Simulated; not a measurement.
# C4H5F: one molecule under many settings

Aim: run C4H5F under a spread of inputs, and see what each costs and gives.

Computed with an electronic-structure code, Gaussian basis. Level: the settings change from run to run.

### Step 1. The relaxed structure

An earlier PBE0-D4 in a triple-zeta def2 set relaxation fixed the geometry.

SMILES `C=C1CC1F`, 10 atoms, charge 0, spin multiplicity 1.

Atoms are counted from 1 here; the program's logs count them from 0.

Bond lengths: C1–C2 1.314 Å, C1–H6 1.085 Å, C1–H7 1.085 Å, C2–C3 1.468 Å, C2–C4 1.452 Å, C3–C4 1.511 Å, C3–H8 1.086 Å, C3–H9 1.086 Å, C4–F5 1.365 Å, C4–H10 1.086 Å. Angles: C2–C1–H6 121.0°, C2–C1–H7 121.4°, H6–C1–H7 117.6°, C1–C2–C3 149.0°, C1–C2–C4 148.4°, C3–C2–C4 62.3°, C2–C3–C4 58.3°, C2–C3–H8 116.7°, C2–C3–H9 120.8°, C4–C3–H8 116.5°, C4–C3–H9 118.1°, H8–C3–H9 114.8°, C2–C4–C3 59.4°, C2–C4–F5 119.3°, C2–C4–H10 120.6°, C3–C4–F5 118.3°, C3–C4–H10 119.0°, F5–C4–H10 111.3°.

### Step 2. SPW92/def2-SVPD

in.yaml reads:

```yaml
crystal:
  periodic: [false, false, false]
  atoms:
    - {symbol: C, position_ang: [-1.121415, 0.444404, 1.173961]}
    - {symbol: C, position_ang: [-0.203028, 0.095512, 0.301021]}
    - {symbol: C, position_ang: [0.661124, -0.945531, -0.269310]}
    - {symbol: C, position_ang: [0.595856, 0.443825, -0.860057]}
    - {symbol: F, position_ang: [-0.016648, 0.604549, -2.069709]}
    - {symbol: H, position_ang: [-1.562978, 1.434893, 1.155135]}
    - {symbol: H, position_ang: [-1.472291, -0.247302, 1.932505]}
    - {symbol: H, position_ang: [0.169982, -1.734584, -0.831795]}
    - {symbol: H, position_ang: [1.575581, -1.245392, 0.233935]}
    - {symbol: H, position_ang: [1.456917, 1.098326, -0.762887]}
basis:
  gaussian: {orbitals: def2-SVPD}
hamiltonian: {xc: {name: SPW92}}
```

The run is started by

```sh
$ dft run in.yaml --threads 2 --pin off --events-out ev --progress --plain --max-ram 4352MiB
```

What it wrote:

```text
Functional definition: SPW92
  name "SPW92"
  cite "Dirac, Proc. Camb. Phil. Soc. 26, 376 (1930) doi:10.1017/S0305004100016108"
  cite "Slater, Phys. Rev. 81, 385 (1951) doi:10.1103/PhysRev.81.385"
  cite "Perdew & Wang, Phys. Rev. B 45, 13244 (1992) doi:10.1103/PhysRevB.45.13244"
  exchange = slater_x
  correlation = pw_c
1181 factors; their error is unknown
mean field evaluation 1: about -6873.8754 eV, gradient 5.9e1 eV
mean field evaluation 2: about -6864.1720 eV, gradient 8.4e1 eV
mean field evaluation 4: about -6882.6634 eV, gradient 9.4e0 eV
mean field evaluation 8: about -6882.8703 eV, gradient 2.0e-1 eV
mean field evaluation 16: about -6882.7941 eV, gradient 4.1e-4 eV
mean field -6882.79405498 eV, -252.9380161950 hartree, gradient 5.1e-5 eV, S^2 0.000000; 0 other end points of the search recorded, 0 dependent functions left out
reference -6882.79409287 eV, -252.9380175875 hartree; 19, 19 occupied and 124, 124 virtual orbitals, 1181 factors
Total energy: -6882.79409287 eV, -252.9380175875 hartree
```

Wall time 1.8 s (2 threads of Intel Xeon Platinum 8259CL at 2.50GHz, shared host).

### Step 3. wPBEh/def2-TZVP

Set apart from the defaults: atoms shaken by 0.15 Å, a grid of angular degree 11, the search for lower states set to light.

in.yaml reads:

```yaml
crystal:
  periodic: [false, false, false]
  atoms:
    - {symbol: C, position_ang: [-0.919471, 0.074859, 1.070961]}
    - {symbol: C, position_ang: [-0.289635, -0.071411, 0.354655]}
    - {symbol: C, position_ang: [0.818823, -1.078394, -0.362182]}
    - {symbol: C, position_ang: [0.617664, 0.610074, -0.992906]}
    - {symbol: F, position_ang: [-0.128901, 0.570009, -1.996803]}
    - {symbol: H, position_ang: [-1.441382, 1.347055, 1.416432]}
    - {symbol: H, position_ang: [-1.429559, -0.056894, 1.953696]}
    - {symbol: H, position_ang: [0.092445, -1.805549, -0.893928]}
    - {symbol: H, position_ang: [1.344830, -1.212184, 0.041439]}
    - {symbol: H, position_ang: [1.508940, 1.115646, -0.727041]}
basis:
  gaussian: {orbitals: def2-TZVP, final_grid: {core_spheres: 5, valence_spheres: 4, degree: 11}}
hamiltonian: {xc: {name: wPBEh}}
scf: {lower_state_search: light}
output: {forces: true}
```

Launched as before.

What it wrote:

```text
Functional definition: wPBEh
  name "wPBEh"
  cite "Heyd, Scuseria & Ernzerhof, J. Chem. Phys. 118, 8207 (2003) doi:10.1063/1.1564060"
  cite "Krukau, Vydrov, Izmaylov & Scuseria, J. Chem. Phys. 125, 224106 (2006) doi:10.1063/1.2404663"
  cite "Heyd & Scuseria, J. Chem. Phys. 120, 7274 (2004) doi:10.1063/1.1668634"
  cite "Ernzerhof & Perdew, J. Chem. Phys. 109, 3313 (1998) doi:10.1063/1.476928"
  cite "Perdew, Burke & Ernzerhof, Phys. Rev. Lett. 77, 3865 (1996) doi:10.1103/PhysRevLett.77.3865"
  parent pbe
  parameter a = 0.25
  parameter omega = 0.11/bohr
  exchange = wpbe_x - a*pbe_x_sr(omega) + a*exact_x_sr(omega)
  correlation = pbe_c
1096 factors; their error is unknown
85 factors; integrals over basis functions are off by at most 4.0e-7 eV
mean field evaluation 1: about -6900.2508 eV, gradient 9.4e1 eV
mean field evaluation 2: about -6860.3697 eV, gradient 1.5e2 eV
mean field evaluation 4: about -6920.1662 eV, gradient 1.4e1 eV
mean field evaluation 8: about -6920.5636 eV, gradient 1.3e0 eV
mean field evaluation 16: about -6920.5726 eV, gradient 2.6e-4 eV
mean field -6920.57256115 eV, -254.3263506898 hartree, gradient 5.3e-5 eV, S^2 0.000000; 0 other end points of the search recorded, 0 dependent functions left out
the calculation of the forces begins
reference -6920.57258493 eV, -254.3263515638 hartree; 19, 19 occupied and 166, 166 virtual orbitals, 1096 factors
Total energy: -6920.57258493 eV, -254.3263515638 hartree
Atom 0 at    -0.919471     0.074859     1.070961 Å, force   -39.518363    13.784721    44.316029 eV/Å
Atom 1 at    -0.289635    -0.071411     0.354655 Å, force    43.300901    -9.482059   -46.876669 eV/Å
Atom 2 at     0.818823    -1.078394    -0.362182 Å, force   -47.699207    14.354793   -33.283565 eV/Å
Atom 3 at     0.617664     0.610074    -0.992906 Å, force    -0.829286    -6.985033     7.718413 eV/Å
Atom 4 at    -0.128901     0.570009    -1.996803 Å, force    -1.422127     1.216575    -4.160143 eV/Å
Atom 5 at    -1.441382     1.347055     1.416432 Å, force     0.956204    -1.324817    -1.615059 eV/Å
Atom 6 at    -1.429559    -0.056894     1.953696 Å, force    -0.631507    -2.590769     1.603700 eV/Å
Atom 7 at     0.092445    -1.805549    -0.893928 Å, force     2.272817     1.106122     0.616587 eV/Å
Atom 8 at     1.344830    -1.212184     0.041439 Å, force    43.033240   -11.373609    32.429960 eV/Å
Atom 9 at     1.508940     1.115646    -0.727041 Å, force     0.537329     1.294077    -0.749253 eV/Å
Dipole moment:     0.179753    -0.029831     0.138791 e Å
```

It took 5.5 s on 2 threads of Intel Xeon Platinum 8259CL at 2.50GHz, shared host; peak memory 0.41 GiB.

Largest force 64.516 eV/Å, dipole 1.10 D.

### Step 4. LC-wPBE/STO-3G

This run has density fitting with def2-universal-jkfit, a grid of angular degree 23.

in.yaml reads:

```yaml
crystal:
  periodic: [false, false, false]
  atoms:
    - {symbol: C, position_ang: [-1.121415, 0.444404, 1.173961]}
    - {symbol: C, position_ang: [-0.203028, 0.095512, 0.301021]}
    - {symbol: C, position_ang: [0.661124, -0.945531, -0.269310]}
    - {symbol: C, position_ang: [0.595856, 0.443825, -0.860057]}
    - {symbol: F, position_ang: [-0.016648, 0.604549, -2.069709]}
    - {symbol: H, position_ang: [-1.562978, 1.434893, 1.155135]}
    - {symbol: H, position_ang: [-1.472291, -0.247302, 1.932505]}
    - {symbol: H, position_ang: [0.169982, -1.734584, -0.831795]}
    - {symbol: H, position_ang: [1.575581, -1.245392, 0.233935]}
    - {symbol: H, position_ang: [1.456917, 1.098326, -0.762887]}
basis:
  gaussian: {orbitals: STO-3G, fitting: {mean_field: def2-universal-jkfit}, final_grid: {core_spheres: 8, valence_spheres: 7, degree: 23}}
hamiltonian: {xc: {name: LC-wPBE}}
output: {forces: true}
```

The command is unchanged.

What it wrote:

```text
Functional definition: LC-wPBE
  name "LC-wPBE"
  cite "Vydrov & Scuseria, J. Chem. Phys. 125, 234109 (2006) doi:10.1063/1.2409292"
  cite "Heyd & Scuseria, J. Chem. Phys. 120, 7274 (2004) doi:10.1063/1.1668634"
  cite "Ernzerhof & Perdew, J. Chem. Phys. 109, 3313 (1998) doi:10.1063/1.476928"
  cite "Perdew, Burke & Ernzerhof, Phys. Rev. Lett. 77, 3865 (1996) doi:10.1103/PhysRevLett.77.3865"
  parent pbe
  parameter omega = 0.4/bohr
  exchange = pbe_x_sr(omega) + exact_x_lr(omega)
  correlation = pbe_c
467 factors; integrals over basis functions are off by at most 5.8e-3 eV
467 factors; integrals over basis functions are off by at most 3.6e-7 eV
mean field evaluation 1: about -6847.4235 eV, gradient 1.9e1 eV
mean field evaluation 2: about -6848.4375 eV, gradient 1.1e1 eV
mean field evaluation 4: about -6848.7608 eV, gradient 9.4e-1 eV
mean field evaluation 8: about -6848.7731 eV, gradient 4.8e-3 eV
mean field -6848.77309536 eV, -251.6877689893 hartree, gradient 1.4e-5 eV, S^2 0.000000; 0 other end points of the search recorded, 0 dependent functions left out
the calculation of the forces begins
reference -6848.77309536 eV, -251.6877689894 hartree; 19, 19 occupied and 11, 11 virtual orbitals, 467 factors
Total energy: -6848.77309536 eV, -251.6877689894 hartree
Atom 0 at    -1.121415     0.444404     1.173961 Å, force     0.267144    -0.179440    -0.226704 eV/Å
Atom 1 at    -0.203028     0.095512     0.301021 Å, force    -1.088535     0.167248     1.728694 eV/Å
Atom 2 at     0.661124    -0.945531    -0.269310 Å, force     0.490247    -1.084283     0.227917 eV/Å
Atom 3 at     0.595856     0.443825    -0.860057 Å, force     0.459786     0.703475    -1.297641 eV/Å
Atom 4 at    -0.016648     0.604549    -2.069709 Å, force    -0.634467     0.231230    -1.339174 eV/Å
Atom 5 at    -1.562978     1.434893     1.155135 Å, force    -0.178411     0.356265     0.091053 eV/Å
Atom 6 at    -1.472291    -0.247302     1.932505 Å, force    -0.202651    -0.190197     0.292612 eV/Å
Atom 7 at     0.169982    -1.734584    -0.831795 Å, force    -0.074353    -0.291083    -0.124763 eV/Å
Atom 8 at     1.575581    -1.245392     0.233935 Å, force     0.174667    -0.135667     0.200365 eV/Å
Atom 9 at     1.456917     1.098326    -0.762887 Å, force     0.786573     0.422452     0.447642 eV/Å
Dipole moment:     0.081371    -0.032392     0.144234 e Å
```

It took 0.8 s on 2 threads of Intel Xeon Platinum 8259CL at 2.50GHz, shared host.

Largest force 2.050 eV/Å, dipole 0.81 D.

### Step 5. r2SCAN50/def2-TZVPP

Set apart from the defaults: unrestricted orbitals, atoms shaken by 0.08 Å, D4 dispersion.

in.yaml reads:

```yaml
crystal:
  periodic: [false, false, false]
  atoms:
    - {symbol: C, position_ang: [-1.214038, 0.286063, 1.067268]}
    - {symbol: C, position_ang: [-0.200897, 0.140367, 0.374286]}
    - {symbol: C, position_ang: [0.705121, -1.006242, -0.235787]}
    - {symbol: C, position_ang: [0.672993, 0.414955, -0.939660]}
    - {symbol: F, position_ang: [0.097448, 0.591497, -2.006154]}
    - {symbol: H, position_ang: [-1.684094, 1.423796, 1.248558]}
    - {symbol: H, position_ang: [-1.595018, -0.261263, 1.832134]}
    - {symbol: H, position_ang: [0.061456, -1.688966, -0.741226]}
    - {symbol: H, position_ang: [1.683800, -1.277296, 0.099454]}
    - {symbol: H, position_ang: [1.506084, 1.075629, -0.713967]}
basis:
  gaussian: {orbitals: def2-TZVPP}
magnetization: {spin_polarized: true, initial_magnetization: 0}
hamiltonian: {xc: {name: r2SCAN50}, dispersion: d4}
```

The command is unchanged.

What it wrote:

```text
Functional definition: r2SCAN50
  name "r2SCAN50"
  cite "Bursch, Neugebauer, Ehlert & Grimme, J. Chem. Phys. 156, 134105 (2022) doi:10.1063/5.0086040"
  cite "Furness, Kaplan, Ning, Perdew & Sun, J. Phys. Chem. Lett. 11, 8208 (2020) doi:10.1021/acs.jpclett.0c02405"
  cite "Furness, Kaplan, Ning, Perdew & Sun, J. Phys. Chem. Lett. 11, 9248 (2020) doi:10.1021/acs.jpclett.0c03077"
  parent r2scan
  parameter a = 0.5
  parameter k0 = 0.174
  parameter k1 = 0.065
  parameter a1 = 4.9479
  exchange = (1 - a)*r2scan_x(k0 = k0, k1 = k1, a1 = a1) + a*exact_x
  correlation = r2scan_c
1354 factors; their error is unknown
mean field evaluation 1: about -6935.1753 eV, gradient 3.2e1 eV
mean field evaluation 2: about -6936.8883 eV, gradient 2.5e1 eV
mean field evaluation 4: about -6939.7862 eV, gradient 1.5e0 eV
mean field evaluation 8: about -6939.8375 eV, gradient 4.2e-1 eV
mean field evaluation 16: about -6939.8380 eV, gradient 8.9e-5 eV
mean field -6939.83797803 eV, -255.0343417016 hartree, gradient 8.9e-5 eV, S^2 0.000000; 0 other end points of the search recorded, 0 dependent functions left out
reference -6939.83798528 eV, -255.0343419678 hartree; 19, 19 occupied and 206, 206 virtual orbitals, 1354 factors
Total energy: -6939.88956982 eV, -255.0362376646 hartree
```

It took 17 s on 2 threads of Intel Xeon Platinum 8259CL at 2.50GHz, shared host; peak memory 0.71 GiB.

⟨S²⟩ 0.000.

### Step 6. SVWN5/def2-mTZVP

in.yaml reads:

```yaml
crystal:
  periodic: [false, false, false]
  atoms:
    - {symbol: C, position_ang: [-1.121415, 0.444404, 1.173961]}
    - {symbol: C, position_ang: [-0.203028, 0.095512, 0.301021]}
    - {symbol: C, position_ang: [0.661124, -0.945531, -0.269310]}
    - {symbol: C, position_ang: [0.595856, 0.443825, -0.860057]}
    - {symbol: F, position_ang: [-0.016648, 0.604549, -2.069709]}
    - {symbol: H, position_ang: [-1.562978, 1.434893, 1.155135]}
    - {symbol: H, position_ang: [-1.472291, -0.247302, 1.932505]}
    - {symbol: H, position_ang: [0.169982, -1.734584, -0.831795]}
    - {symbol: H, position_ang: [1.575581, -1.245392, 0.233935]}
    - {symbol: H, position_ang: [1.456917, 1.098326, -0.762887]}
basis:
  gaussian: {orbitals: def2-mTZVP}
hamiltonian: {xc: {name: SVWN5}}
output: {forces: true}
```

Launched as before.

What it wrote:

```text
Functional definition: SVWN5
  name "SVWN5"
  cite "Dirac, Proc. Camb. Phil. Soc. 26, 376 (1930) doi:10.1017/S0305004100016108"
  cite "Slater, Phys. Rev. 81, 385 (1951) doi:10.1103/PhysRev.81.385"
  cite "Vosko, Wilk & Nusair, Can. J. Phys. 58, 1200 (1980) doi:10.1139/p80-159"
  exchange = slater_x
  correlation = vwn5_c
1099 factors; their error is unknown
mean field evaluation 1: about -6877.9907 eV, gradient 7.1e1 eV
mean field evaluation 2: about -6862.1218 eV, gradient 1.0e2 eV
mean field evaluation 4: about -6889.6483 eV, gradient 1.4e1 eV
mean field evaluation 8: about -6890.0752 eV, gradient 2.9e-1 eV
mean field evaluation 16: about -6890.0226 eV, gradient 3.1e-4 eV
mean field -6890.02262743 eV, -253.2036613331 hartree, gradient 4.7e-5 eV, S^2 0.000000; 0 other end points of the search recorded, 0 dependent functions left out
the calculation of the forces begins
reference -6890.02266313 eV, -253.2036626449 hartree; 19, 19 occupied and 91, 91 virtual orbitals, 1099 factors
Total energy: -6890.02266313 eV, -253.2036626449 hartree
Atom 0 at    -1.121415     0.444404     1.173961 Å, force     0.190333    -0.074948    -0.188119 eV/Å
Atom 1 at    -0.203028     0.095512     0.301021 Å, force     0.237807    -0.104797    -0.200064 eV/Å
Atom 2 at     0.661124    -0.945531    -0.269310 Å, force    -0.231710     0.559093     0.065812 eV/Å
Atom 3 at     0.595856     0.443825    -0.860057 Å, force    -0.323429    -0.346544     0.187837 eV/Å
Atom 4 at    -0.016648     0.604549    -2.069709 Å, force    -0.056366     0.007424    -0.117087 eV/Å
Atom 5 at    -1.562978     1.434893     1.155135 Å, force    -0.155960     0.332194    -0.000994 eV/Å
Atom 6 at    -1.472291    -0.247302     1.932505 Å, force    -0.125939    -0.228107     0.258117 eV/Å
Atom 7 at     0.169982    -1.734584    -0.831795 Å, force    -0.157062    -0.260264    -0.193260 eV/Å
Atom 8 at     1.575581    -1.245392     0.233935 Å, force     0.305326    -0.111031     0.149758 eV/Å
Atom 9 at     1.456917     1.098326    -0.762887 Å, force     0.317001     0.226981     0.038000 eV/Å
Dipole moment:     0.148511    -0.094845     0.306601 e Å
```

It took 1.7 s on 2 threads of Intel Xeon Platinum 8259CL at 2.50GHz, shared host.

Largest force 0.609 eV/Å, dipole 1.70 D.

### Step 7. PBE0/x2c-TZVPPall

This run has atoms shaken by 0.15 Å, D3(BJ) with three-body dispersion, high accuracy.

in.yaml reads:

```yaml
crystal:
  periodic: [false, false, false]
  atoms:
    - {symbol: C, position_ang: [-1.105376, 0.338432, 1.217497]}
    - {symbol: C, position_ang: [-0.242093, 0.449800, 0.326573]}
    - {symbol: C, position_ang: [0.538335, -0.636880, -0.338671]}
    - {symbol: C, position_ang: [0.344894, 0.346813, -0.706620]}
    - {symbol: F, position_ang: [-0.016632, 0.565812, -2.102054]}
    - {symbol: H, position_ang: [-1.388101, 1.493914, 1.149366]}
    - {symbol: H, position_ang: [-1.368069, -0.078575, 2.024749]}
    - {symbol: H, position_ang: [0.373609, -1.968698, -1.012522]}
    - {symbol: H, position_ang: [1.609696, -1.435728, 0.030955]}
    - {symbol: H, position_ang: [1.468698, 1.261139, -0.709924]}
basis:
  gaussian: {orbitals: x2c-TZVPPall}
hamiltonian: {xc: {name: PBE0}, dispersion: d3bjatm}
accuracy: high
output: {forces: true}
```

Launched as before.

What it wrote:

```text
Functional definition: PBE0
  name "PBE0"
  cite "Adamo & Barone, J. Chem. Phys. 110, 6158 (1999) doi:10.1063/1.478522"
  cite "Perdew, Burke & Ernzerhof, Phys. Rev. Lett. 77, 3865 (1996) doi:10.1103/PhysRevLett.77.3865"
  parent pbe
  parameter a = 0.25
  parameter kappa = 0.804
  parameter beta = 0.06672455060314922
  exchange = (1 - a)*pbe_x(kappa = kappa, mu = beta*pi^2/3) + a*exact_x
  correlation = pbe_c(beta = beta)
3905 factors; integrals over basis functions are off by at most 8.4e-9 eV
mean field evaluation 1: about -6912.6219 eV, gradient 8.5e1 eV
mean field evaluation 2: about -6883.9794 eV, gradient 1.3e2 eV
mean field evaluation 4: about -6928.6613 eV, gradient 1.6e1 eV
mean field evaluation 8: about -6929.4672 eV, gradient 1.2e0 eV
mean field evaluation 16: about -6929.4702 eV, gradient 3.1e-4 eV
mean field -6929.47016081 eV, -254.6533314462 hartree, gradient 5.3e-8 eV, S^2 0.000000; 0 other end points of the search recorded, 0 dependent functions left out
the calculation of the forces begins
reference -6929.47016377 eV, -254.6533315549 hartree; 19, 19 occupied and 206, 206 virtual orbitals, 3905 factors
Total energy: -6929.64086945 eV, -254.6596048729 hartree
Relativity: scalar
Atom 0 at    -1.105376     0.338432     1.217497 Å, force    -1.974674     9.404407    -2.553704 eV/Å
Atom 1 at    -0.242093     0.449800     0.326573 Å, force    -4.940973    -4.188736     9.282249 eV/Å
Atom 2 at     0.538335    -0.636880    -0.338671 Å, force    10.379473   -41.209727    12.528326 eV/Å
Atom 3 at     0.344894     0.346813    -0.706620 Å, force     5.609255    35.345129   -27.767075 eV/Å
Atom 4 at    -0.016632     0.565812    -2.102054 Å, force    -0.643694     0.574776     0.619664 eV/Å
Atom 5 at    -1.388101     1.493914     1.149366 Å, force    -1.356275    -1.943697     1.040552 eV/Å
Atom 6 at    -1.368069    -0.078575     2.024749 Å, force    -1.363263    -3.959142     5.679536 eV/Å
Atom 7 at     0.373609    -1.968698    -1.012522 Å, force    -1.358342     3.986209     1.714211 eV/Å
Atom 8 at     1.609696    -1.435728     0.030955 Å, force    -2.332400     3.510886    -0.614006 eV/Å
Atom 9 at     1.468698     1.261139    -0.709924 Å, force    -2.019107    -1.520106     0.070248 eV/Å
Dipole moment:     0.067575    -0.293445     0.542335 e Å
```

Run time: 41 s. Hardware: 2 threads of Intel Xeon Platinum 8259CL at 2.50GHz, shared host; peak memory 1.4 GiB.

Largest force 45.296 eV/Å, dipole 2.98 D.

### Step 8. BHLYP/cc-pVTZ-DK

Options: density fitting with cc-pVTZ-jkfit.

in.yaml reads:

```yaml
crystal:
  periodic: [false, false, false]
  atoms:
    - {symbol: C, position_ang: [-1.121415, 0.444404, 1.173961]}
    - {symbol: C, position_ang: [-0.203028, 0.095512, 0.301021]}
    - {symbol: C, position_ang: [0.661124, -0.945531, -0.269310]}
    - {symbol: C, position_ang: [0.595856, 0.443825, -0.860057]}
    - {symbol: F, position_ang: [-0.016648, 0.604549, -2.069709]}
    - {symbol: H, position_ang: [-1.562978, 1.434893, 1.155135]}
    - {symbol: H, position_ang: [-1.472291, -0.247302, 1.932505]}
    - {symbol: H, position_ang: [0.169982, -1.734584, -0.831795]}
    - {symbol: H, position_ang: [1.575581, -1.245392, 0.233935]}
    - {symbol: H, position_ang: [1.456917, 1.098326, -0.762887]}
basis:
  gaussian: {orbitals: cc-pVTZ-DK, fitting: {mean_field: cc-pVTZ-jkfit}}
hamiltonian: {xc: {name: BHLYP}}
output: {forces: true}
```

The command is unchanged.

What it wrote:

```text
Functional definition: BHLYP
  name "BHLYP"
  cite "Becke, J. Chem. Phys. 98, 1372 (1993) doi:10.1063/1.464304"
  cite "Becke, Phys. Rev. A 38, 3098 (1988) doi:10.1103/PhysRevA.38.3098"
  cite "Lee, Yang & Parr, Phys. Rev. B 37, 785 (1988) doi:10.1103/PhysRevB.37.785"
  parameter a = 0.5
  exchange = (1 - a)*b88_x + a*exact_x
  correlation = lyp_c
545 factors; integrals over basis functions are off by at most 8.3e-1 eV
mean field evaluation 1: about -6942.6573 eV, gradient 4.4e1 eV
mean field evaluation 2: about -6944.4640 eV, gradient 3.3e1 eV
mean field evaluation 4: about -6946.9183 eV, gradient 2.2e0 eV
mean field evaluation 8: about -6946.9290 eV, gradient 2.6e-2 eV
mean field -6946.92902949 eV, -255.2949330363 hartree, gradient 5.3e-5 eV, S^2 0.000000; 0 other end points of the search recorded, 0 dependent functions left out
the calculation of the forces begins
reference -6946.92918079 eV, -255.2949385963 hartree; 19, 19 occupied and 201, 201 virtual orbitals, 545 factors
Total energy: -6946.92918079 eV, -255.2949385963 hartree
Relativity: scalar
Atom 0 at    -1.121415     0.444404     1.173961 Å, force     0.167518    -0.057546    -0.162881 eV/Å
Atom 1 at    -0.203028     0.095512     0.301021 Å, force    -0.276998     0.127748     0.204574 eV/Å
Atom 2 at     0.661124    -0.945531    -0.269310 Å, force     0.048900    -0.149981    -0.052319 eV/Å
Atom 3 at     0.595856     0.443825    -0.860057 Å, force     0.080861     0.103506    -0.034048 eV/Å
Atom 4 at    -0.016648     0.604549    -2.069709 Å, force     0.156604    -0.055528     0.325795 eV/Å
Atom 5 at    -1.562978     1.434893     1.155135 Å, force     0.148515    -0.328656     0.008149 eV/Å
Atom 6 at    -1.472291    -0.247302     1.932505 Å, force     0.121641     0.230458    -0.253624 eV/Å
Atom 7 at     0.169982    -1.734584    -0.831795 Å, force     0.163843     0.256389     0.171735 eV/Å
Atom 8 at     1.575581    -1.245392     0.233935 Å, force    -0.293383     0.100568    -0.153216 eV/Å
Atom 9 at     1.456917     1.098326    -0.762887 Å, force    -0.317501    -0.226957    -0.054165 eV/Å
Dipole moment:     0.147351    -0.089457     0.320176 e Å
```

Run time: 4.7 s. Hardware: 2 threads of Intel Xeon Platinum 8259CL at 2.50GHz, shared host; peak memory 0.33 GiB.

Largest force 0.394 eV/Å, dipole 1.75 D.

[end of part 1 of 2]
